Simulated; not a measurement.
Results of r²SCAN+SOC (plane waves, PAW) for bcc Cs.

Numerical settings: plane-wave cutoff 560 eV, 14×14×14 k mesh, Fermi–Dirac smearing 0.05 eV, PAW data made under PBE.

Pressure at four volumes; x = ln(V/123.588 Å³). One pressure is withheld.

```json
[
 {"V (Å³/atom)": "116.173", "x": "-0.0619", "P (GPa)": "0.122"},
 {"V (Å³/atom)": "123.588", "x": "0.0000", "P (GPa)": "-0.005"},
 {"V (Å³/atom)": "128.532", "x": "0.0392", "P (GPa)": "-0.072"},
 {"V (Å³/atom)": "131.003", "x": "0.0583", "P (GPa)": "?"}
]
```

### Question
Pass a parabola P(x) through the three rows shown, estimate the bulk modulus and its pressure derivative near zero pressure, and predict the withheld pressure.

### Answer
Slopes between the rows: (-0.005 − (0.122))/(0.0000 − (-0.0619)) = -2.05 and (-0.072 − (-0.005))/(0.0392 − (0.0000)) = -1.71 GPa. Their difference over the span 0.1011 is c = 0.34/0.1011 = 3.4 GPa, so P(x) = 0.122 + (-2.05)(x − (-0.0619)) + 3.4 (x − (-0.0619))(x − (0.0000)). At the middle row B = −dP/dx = −[-2.05 + 3.4 × 0.0619] = 1.8 GPa, and B′ = dB/dP = 2c/B = 3.8. At x = 0.0583 the parabola gives -0.101 GPa; the run gives -0.101 GPa. The Birch–Murnaghan fit to the energies at all volumes has B0 = 1.8 GPa and B′ = 3.5.

Measured, for comparison: bulk modulus 2.1 GPa (corrected for temperature and zero-point phonon effects, sources range from 2.1 to 2.3; as tabulated in Levämäki et al. (2014), arXiv:1402.3671). Computed less measured: bulk modulus -14 % (-14 % to -22 % over the range).
